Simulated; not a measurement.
CuI (zinc blende, F-43m), LDA in a plane-wave PAW code, all energies at zero smearing, with the estimated change up to a 700 eV cutoff added, with one set of potentials and settings (totals compare only within such a set). Cell of 2 atoms (1 Cu, 1 I): -13911.890 eV.

```
element             reference phase  E (eV/atom)
-------  --------------------------  -----------
Cu       Fm-3m, 1 atoms in the cell   -6555.7252
I         Cmce, 4 atoms in the cell   -7355.9427
```

Formation energy per atom, worked out: (-13911.890 − 1×(-6555.7252) − 1×(-7355.9427))/2 = -0.111 eV/atom (-11 kJ per mol of atoms), at 0 K, without zero-point energy or fitted corrections.

Measured, for comparison: ΔH_f (eV/atom) -0.35 [room temperature; 298 K; as given in Amanda Wang, Ryan Kingsbury, Matthew McDermott et al., Scientific Reports (2021), doi:10.1038/s41598-021-94550-5] against -0.11. The calculation is for a static lattice.

The LDA relaxation kept the symmetry of its start; phonons on a q-mesh show no instability. No spin polarisation was allowed. The references are the lowest solids computed at this level, not always the standard phases. Spin–orbit coupling is left out wherever it is not named.

Potentials: the earlier of the program's two PAW sets. The files were generated under PBE; for other functionals the program regenerates the frozen cores, and for LDA and PBEsol the local potential too.
